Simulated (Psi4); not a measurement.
# OCS (carbonyl sulfide): BLYP/def2-TZVP, part 2 of 2

Psi4 1.11.

## (3) The doublet cation: energy and forces at UBLYP/def2-TZVP

The input, job.json:

```json
{
 "schema_name": "qcschema_input",
 "schema_version": 1,
 "molecule": {
  "schema_name": "qcschema_molecule",
  "schema_version": 2,
  "symbols": ["O", "C", "S"],
  "geometry": [1.74230859, 1.29334746, 1.10010406, 0.18281211, 0.13568234, 0.11542447, -1.9251018, -1.42902979, -1.21552854],
  "molecular_charge": 1,
  "molecular_multiplicity": 2,
  "fix_symmetry": "c1",
  "fix_com": true,
  "fix_orientation": true
 },
 "driver": "gradient",
 "model": {
  "method": "blyp",
  "basis": "def2-TZVP"
 },
 "keywords": {
  "reference": "uks",
  "puream": true,
  "e_convergence": 1e-09,
  "d_convergence": 1e-08,
  "scf_type": "pk",
  "dft_radial_points": 99,
  "dft_spherical_points": 590,
  "maxiter": 100,
  "scf_properties": ["QUADRUPOLE", "MULLIKEN_CHARGES", "LOWDIN_CHARGES"]
 }
}
```

Command:

```sh
$ psi4 --qcschema job.json -n 1 --memory 2200MB
```

stdout:

```text
Psi4 1.11 release

gradient() will perform analytic gradient computation.

   => Loading Basis Set <=

    Name: DEF2-TZVP
    Role: ORBITAL
    Keyword: BASIS

         ---------------------------------------------------------
                                   SCF
                              UKS Reference
                        1 Threads,   2098 MiB Core
         ---------------------------------------------------------

  ==> Geometry <==

    Molecular point group: c1
    Full point group: C_inf_v

    Geometry (in Bohr), charge = 1, multiplicity = 2:

       Center              X                  Y                   Z               Mass
    ------------   -----------------  -----------------  -----------------  -----------------
         O            1.742308590000     1.293347460000     1.100104060000    15.994914619570
         C            0.182812110000     0.135682340000     0.115424470000    12.000000000000
         S           -1.925101800000    -1.429029790000    -1.215528540000    31.972071174400

  Running in c1 symmetry.

  Rotational constants: A = ************  B =      0.18440  C =      0.18440 [cm^-1]
  Rotational constants: A = ************  B =   5528.06859  C =   5528.06859 [MHz]
  Nuclear repulsion =   79.654995880865272

  Charge       = 1
  Multiplicity = 2
  Electrons    = 29
  Nalpha       = 15
  Nbeta        = 14

  ==> Algorithm <==

  SCF Algorithm Type is PK.
  DIIS enabled.
  MOM disabled.
  Fractional occupation disabled.
  Guess Type is SAD.
  Energy threshold   = 1.00e-09
  Density threshold  = 1.00e-08
  Integral threshold = 1.00e-12

  ==> Primary Basis <==

  Basis Set: DEF2-TZVP
    Blend: DEF2-TZVP
    Number of shells: 35
    Number of basis functions: 99
    Number of Cartesian functions: 114
    Spherical Harmonics?: true
    Max angular momentum: 3

  ==> DFT Potential <==

   => LibXC <=

    Version 7.1.2

   => Composite Functional: BLYP <=

    BLYP GGA Exchange-Correlation Functional

    Deriv               =              1
    GGA                 =           TRUE
    Meta                =          FALSE

    Exchange Hybrid     =          FALSE
    MP2 Hybrid          =          FALSE

   => Exchange Functionals <=

    1.0000     XC_GGA_X_B88

   => Correlation Functionals <=

    1.0000     XC_GGA_C_LYP

   => LibXC Density Thresholds  <==

    XC_GGA_C_LYP:  1.00E-14
    XC_GGA_X_B88:  1.00E-15

   => Molecular Quadrature <=

    Radial Scheme          =       TREUTLER
    Pruning Scheme         =           NONE
    Nuclear Scheme         =       TREUTLER

    Blocking Scheme        =         OCTREE
    BS radius alpha        =              1
    Pruning alpha          =              1
    Radial Points          =             99
    Spherical Points       =            590
    Total Points           =         165484
    Total Blocks           =           1279
    Max Points             =            256
    Max Functions          =             97
    Weights Tolerance      =       1.00E-15

  ==> Integral Setup <==

  Using in-core PK algorithm.
   Calculation information:
      Number of atoms:                   3
      Number of AO shells:              35
      Number of primitives:             67
      Number of atomic orbitals:       114
      Number of basis functions:        99

      Integral cutoff                 1.00e-12
      Number of threads:                 1

  Performing in-core PK
  Using 24507450 doubles for integral storage.
  We computed 182165 shell quartets total.
  Whereas there are 198765 unique shell quartets.

  ==> DiskJK: Disk-Based J/K Matrices <==

    J tasked:                  Yes
    K tasked:                   No
    wK tasked:                  No
    Memory [MiB]:             1175
    Schwarz Cutoff:          1E-12

  Cached 100.0% of DFT collocation blocks in 0.389 [GiB].

  Minimum eigenvalue in the overlap matrix is 7.4308669374E-04.
  Reciprocal condition number of the overlap matrix is 1.4179840030E-04.
    Using symmetric orthogonalization.

  ==> Pre-Iterations <==

  SCF Guess: Superposition of Atomic Densities via on-the-fly atomic UHF (no occupation information).

   -------------------------
    Irrep   Nso     Nmo
   -------------------------
     A         99      99
   -------------------------
    Total      99      99
   -------------------------

  ==> Iterations <==

                        Total Energy        Delta E     RMS |[F,P]|

   @UKS iter SAD:  -511.33901507450446   -5.11339e+02   0.00000e+00
   @UKS iter   1:  -510.98764236211576    3.51373e-01   7.08439e-03 DIIS/ADIIS
   @UKS iter   2:  -508.85007202981996    2.13757e+00   2.00904e-02 DIIS/ADIIS
   @UKS iter   3:  -511.14923484558011   -2.29916e+00   2.95931e-03 DIIS/ADIIS
   @UKS iter   4:  -511.12961233178106    1.96225e-02   3.84823e-03 DIIS/ADIIS
   @UKS iter   5:  -511.18597781948495   -5.63655e-02   6.84340e-04 DIIS/ADIIS
   @UKS iter   6:  -511.18841767798045   -2.43986e-03   9.85781e-05 DIIS
   @UKS iter   7:  -511.18846864539984   -5.09674e-05   2.42667e-05 DIIS
   @UKS iter   8:  -511.18847299291610   -4.34752e-06   9.60450e-06 DIIS
   @UKS iter   9:  -511.18847369969848   -7.06782e-07   4.00128e-06 DIIS
   @UKS iter  10:  -511.18847379373386   -9.40354e-08   6.75085e-07 DIIS
   @UKS iter  11:  -511.18847379720671   -3.47285e-09   1.50474e-07 DIIS
   @UKS iter  12:  -511.18847379733717   -1.30456e-10   4.31379e-08 DIIS
   @UKS iter  13:  -511.18847379734734   -1.01750e-11   8.56156e-09 DIIS
  Energy and wave function converged.

  ==> Post-Iterations <==

   Electrons on quadrature grid:
      Nalpha   =   14.9999999971 ; deviation = -2.912e-09
      Nbeta    =   13.9999999979 ; deviation = -2.106e-09
      Ntotal   =   28.9999999950 ; deviation = -5.018e-09

   @Spin Contamination Metric:   5.842783746E-03
   @S^2 Expected:                7.500000000E-01
   @S^2 Observed:                7.558427837E-01
   @S   Expected:                5.000000000E-01
   @S   Observed:                5.000000000E-01

    Orbital Energies [Eh]
    ---------------------

    Alpha Occupied:

       1A    -88.494185     2A    -19.171400     3A    -10.349907
       4A     -8.051481     5A     -6.085178     6A     -6.078242
       7A     -6.069708     8A     -1.343273     9A     -1.075879
      10A     -0.777087    11A     -0.726844    12A     -0.724974
      13A     -0.710346    14A     -0.599144    15A     -0.566153

    Alpha Virtual:

      16A     -0.363620    17A     -0.346387    18A     -0.270030
      19A     -0.183657    20A     -0.078500    21A     -0.046133
      22A     -0.037756    23A     -0.027682    24A     -0.026596
      25A      0.008687    26A      0.024487    27A      0.026657
      28A      0.113248    29A      0.131359    30A      0.136356
      31A      0.239258    32A      0.285984    33A      0.293787
      34A      0.349071    35A      0.349181    36A      0.416938
      37A      0.544500    38A      0.560642    39A      0.752661
      40A      0.768286    41A      0.841142    42A      1.035201
      43A      1.035863    44A      1.036566    45A      1.043452
      46A      1.075740    47A      1.079554    48A      1.101796
      49A      1.115642    50A      1.116057    51A      1.159642
      52A      1.242323    53A      1.242478    54A      1.386414
      55A      1.406717    56A      1.409388    57A      1.414911
      58A      1.457149    59A      1.613475    60A      1.630337
      61A      1.891418    62A      1.910231    63A      1.922260
      64A      1.987020    65A      2.255267    66A      2.272448
      67A      2.272448    68A      2.494557    69A      2.506466
      70A      2.525434    71A      2.525492    72A      2.613551
      73A      2.613631    74A      2.646080    75A      2.797023
      76A      2.812497    77A      2.982978    78A      3.426792
      79A      3.438739    80A      3.568027    81A      4.277041
      82A      4.697087    83A      4.697089    84A      5.094621
      85A      5.094627    86A      5.814170    87A      5.814270
      88A      5.938662    89A      5.953439    90A      6.064401
      91A      6.306863    92A      6.321902    93A      6.660156
      94A      8.310599    95A      8.335339    96A      8.829341
      97A     20.022688    98A     22.087223    99A     43.038067

    Beta Occupied:

       1A    -88.489763     2A    -19.165112     3A    -10.351250
       4A     -8.047441     5A     -6.075695     6A     -6.073434
       7A     -6.067034     8A     -1.332963     9A     -1.056042
      10A     -0.766088    11A     -0.713838    12A     -0.707201
      13A     -0.706245    14A     -0.556206

    Beta Virtual:

      15A     -0.546944    16A     -0.344359    17A     -0.343102
      18A     -0.258129    19A     -0.178228    20A     -0.075483
      21A     -0.040233    22A     -0.037391    23A      0.003645
      24A      0.007173    25A      0.027444    26A      0.029425
      27A      0.030694    28A      0.134221    29A      0.137436
      30A      0.138598    31A      0.244747    32A      0.294925
      33A      0.295164    34A      0.351688    35A      0.352195
      36A      0.427398    37A      0.552709    38A      0.565240
      39A      0.768920    40A      0.769849    41A      0.845918
      42A      1.036318    43A      1.041270    44A      1.061218
      45A      1.063286    46A      1.079026    47A      1.105027
      48A      1.107693    49A      1.133542    50A      1.134734
      51A      1.166025    52A      1.286436    53A      1.287427
      54A      1.420827    55A      1.425465    56A      1.431156
      57A      1.432978    58A      1.465747    59A      1.632791
      60A      1.633949    61A      1.913412    62A      1.916936
      63A      1.928922    64A      1.990799    65A      2.264652
      66A      2.268356    67A      2.268373    68A      2.507628
      69A      2.507735    70A      2.519876    71A      2.519935
      72A      2.617936    73A      2.618523    74A      2.654064
      75A      2.814109    76A      2.815604    77A      2.985710
      78A      3.435488    79A      3.438098    80A      3.570458
      81A      4.283564    82A      4.718114    83A      4.718164
      84A      5.108619    85A      5.109125    86A      5.841182
      87A      5.842315    88A      5.955936    89A      5.958130
      90A      6.073878    91A      6.324766    92A      6.328590
      93A      6.667900    94A      8.340702    95A      8.340948
      96A      8.837198    97A     20.032068    98A     22.087178
      99A     43.046010

    Final Occupation by Irrep:
              A
    DOCC [    14 ]
    SOCC [     1 ]
    NA   [    15 ]
    NB   [    14 ]

  @UKS Final Energy:  -511.18847379734734

   => Energetics <=

    Nuclear Repulsion Energy =             79.6549958808652718
    One-Electron Energy =                -852.6405601618382661
    Two-Electron Energy =                 301.1313085095993074
    DFT Exchange-Correlation Energy =     -39.3342180259736480
    Empirical Dispersion Energy =           0.0000000000000000
    VV10 Nonlocal Energy =                  0.0000000000000000
    Total Energy =                       -511.1884737973473420

  UHF NO Occupations:
  HONO-2 :   13  A 1.9990953
  HONO-1 :   14  A 1.9983845
  HONO-0 :   15  A 1.0000000
  LUNO+0 :   16  A 0.0016155
  LUNO+1 :   17  A 0.0009047
  LUNO+2 :   18  A 0.0002501
  LUNO+3 :   19  A 0.0000787

Computation Completed

Properties will be evaluated at   0.000000,   0.000000,   0.000000 [a0]

Properties computed using the SCF density matrix

 Multipole Moments:

 ------------------------------------------------------------------------------------
     Multipole            Electronic (a.u.)      Nuclear  (a.u.)        Total (a.u.)
 ------------------------------------------------------------------------------------

 L = 1.  Multiply by 2.5417464519 to convert [e a0] to [Debye]
 Dipole X            :         14.7611274          -15.7662874           -1.0051601
 Dipole Y            :         10.9574492          -11.7036029           -0.7461537
 Dipole Z            :          9.3204071           -9.9550773           -0.6346703
 Magnitude           :                                                    1.4035307

 L = 2.  Multiply by 1.3450342976 to convert [e a0^2] to [Debye ang]
 Quadrupole XX       :        -95.4350021           83.7819064          -11.6530957
 Quadrupole XY       :        -60.3518388           62.1925545            1.8407157
 Quadrupole XZ       :        -50.7049273           52.9006309            2.1957036
 Quadrupole YY       :        -58.5772883           46.1664577          -12.4108307
 Quadrupole YZ       :        -38.0570820           39.2689246            1.2118426
 Quadrupole ZZ       :        -47.2044062           33.4019225          -13.8024837
 Traceless XX        :        -28.3627699           29.3318109            0.9690410
 Traceless YY        :          8.4949439           -8.2836379            0.2113060
 Traceless ZZ        :         19.8678260          -21.0481730           -1.1803470

 ------------------------------------------------------------------------------------
  Mulliken Charges: (a.u.)
   Center  Symbol    Alpha    Beta     Spin     Total
       1     O     4.04413  3.78570  0.25842  0.17017
       2     C     2.78522  2.83271 -0.04749  0.38207
       3     S     8.17065  7.38159  0.78906  0.44776

   Total alpha = 15.00000, Total beta = 14.00000, Total charge =  1.00000

  Lowdin Charges: (a.u.)
   Center  Symbol    Alpha    Beta     Spin     Total
       1     O     3.87495  3.65620  0.21875  0.46885
       2     C     3.26503  3.18686  0.07816 -0.45189
       3     S     7.86002  7.15694  0.70308  0.98304

  Total alpha = 15.00000, Total beta = 14.00000, Total charge =  1.00000

	total time  =         14 seconds =       0.23 minutes

         ------------------------------------------------------------
                                   SCF GRAD
         ------------------------------------------------------------

  ==> Geometry <==

    Molecular point group: c1
    Full point group: C_inf_v

    Geometry (in Bohr), charge = 1, multiplicity = 2:

       Center              X                  Y                   Z               Mass
    ------------   -----------------  -----------------  -----------------  -----------------
         O            1.742308590000     1.293347460000     1.100104060000    15.994914619570
         C            0.182812110000     0.135682340000     0.115424470000    12.000000000000
         S           -1.925101800000    -1.429029790000    -1.215528540000    31.972071174400

  Nuclear repulsion =   79.654995880865272

  ==> Basis Set <==

  Basis Set: DEF2-TZVP
    Blend: DEF2-TZVP
    Number of shells: 35
    Number of basis functions: 99
    Number of Cartesian functions: 114
    Spherical Harmonics?: true
    Max angular momentum: 3

  ==> DirectJKGrad: Integral-Direct SCF Gradients <==

    Gradient:                    1
    J tasked:                  Yes
    K tasked:                   No
    wK tasked:                  No
    Integrals threads:           1
    Schwarz Cutoff:          1E-12

  ==> DFT Potential <==

   => LibXC <=

    Version 7.1.2

   => Composite Functional: BLYP <=

    BLYP GGA Exchange-Correlation Functional

    Deriv               =              1
    GGA                 =           TRUE
    Meta                =          FALSE

    Exchange Hybrid     =          FALSE
    MP2 Hybrid          =          FALSE

   => Exchange Functionals <=

    1.0000     XC_GGA_X_B88

   => Correlation Functionals <=

    1.0000     XC_GGA_C_LYP

   => LibXC Density Thresholds  <==

    XC_GGA_C_LYP:  1.00E-14
    XC_GGA_X_B88:  1.00E-15

   => Molecular Quadrature <=

    Radial Scheme          =       TREUTLER
    Pruning Scheme         =           NONE
    Nuclear Scheme         =       TREUTLER

    Blocking Scheme        =         OCTREE
    BS radius alpha        =              1
    Pruning alpha          =              1
    Radial Points          =             99
    Spherical Points       =            590
    Total Points           =         165484
    Total Blocks           =           1279
    Max Points             =            256
    Max Functions          =             97
    Weights Tolerance      =       1.00E-15

  -Total Gradient:
     Atom            X                  Y                   Z
    ------   -----------------  -----------------  -----------------
       1       -0.002124207380    -0.001575995916    -0.001341213404
       2       -0.035175751596    -0.026112542113    -0.022210288555
       3        0.037299982995     0.027688555655     0.023551517125

	total time  =          6 seconds =       0.10 minutes

    Psi4 run time: 0:00:19.63
```

The result, in JSON:

```text
{
 "driver": "gradient",
 "model": {
  "method": "blyp",
  "basis": "def2-TZVP"
 },
 "success": true,
 "return_result": [-0.0021242073795236793, -0.0015759959158310188, -0.001341213403619923, -0.035175751595716204, -0.02611254211347508, -0.02221028855543361, 0.037299982995411596, 0.027688555655376396, 0.02355151712486353],
 "properties": {
  "calcinfo_nbasis": 99,
  "calcinfo_nmo": 99,
  "calcinfo_nalpha": 15,
  "calcinfo_nbeta": 14,
  "calcinfo_natom": 3,
  "nuclear_repulsion_energy": 79.65499588086527,
  "return_energy": -511.18847379734734,
  "return_gradient": [-0.0021242073795236793, -0.0015759959158310188, -0.001341213403619923, -0.035175751595716204, -0.02611254211347508, -0.02221028855543361, 0.037299982995411596, 0.027688555655376396, 0.02355151712486353],
  "scf_one_electron_energy": -852.6405601618383,
  "scf_two_electron_energy": 301.1313085095993,
  "scf_xc_energy": -39.33421802597365,
  "scf_dipole_moment": [-1.005160053168332, -0.7461537377010092, -0.6346702700100018],
  "scf_total_energy": -511.18847379734734,
  "scf_total_gradient": [-0.0021242073795236793, -0.0015759959158310188, -0.001341213403619923, -0.035175751595716204, -0.02611254211347508, -0.02221028855543361, 0.037299982995411596, 0.027688555655376396, 0.02355151712486353],
  "scf_iterations": 13
 }
}
```

It took 21 s on 1 thread of AMD EPYC 7B13 (Zen 3), shared host; peak memory 0.8 GiB.

## (4) What came out

This closing draws on all 2 parts.

At BLYP/def2-TZVP:

```
                                          quantity          value
                         singlet OCS: total energy  -511.59523 Eh
                        singlet OCS: dipole moment         0.72 D
                          singlet OCS: HOMO energy       -7.26 eV
                          singlet OCS: LUMO energy       -1.67 eV
                        singlet OCS: HOMO–LUMO gap        5.59 eV
                      doublet cation: total energy  -511.18847 Eh
doublet cation: HOMO energy (highest over α and β)      -15.14 eV
 doublet cation: LUMO energy (lowest over α and β)      -14.88 eV
                              doublet cation: ⟨S²⟩          0.756
          doublet cation: largest force on an atom     2.678 eV/Å
vertical ionisation energy (to the doublet cation)      11.069 eV
```

What this shows: Removing an electron at fixed nuclei costs 11.07 eV (1068 kJ/mol). −ε(HOMO) before ionisation, 7.26 eV, is 3.80 eV below this ionisation energy. At BLYP/def2-TZVP: Experiment gives 0.71 D for the dipole moment (NIST CCCBDB), so the computed value is 0.01 D (1.5 %) too high. Mulliken charges (doublet cation) run from +0.17 on O1 to +0.45 on S3.
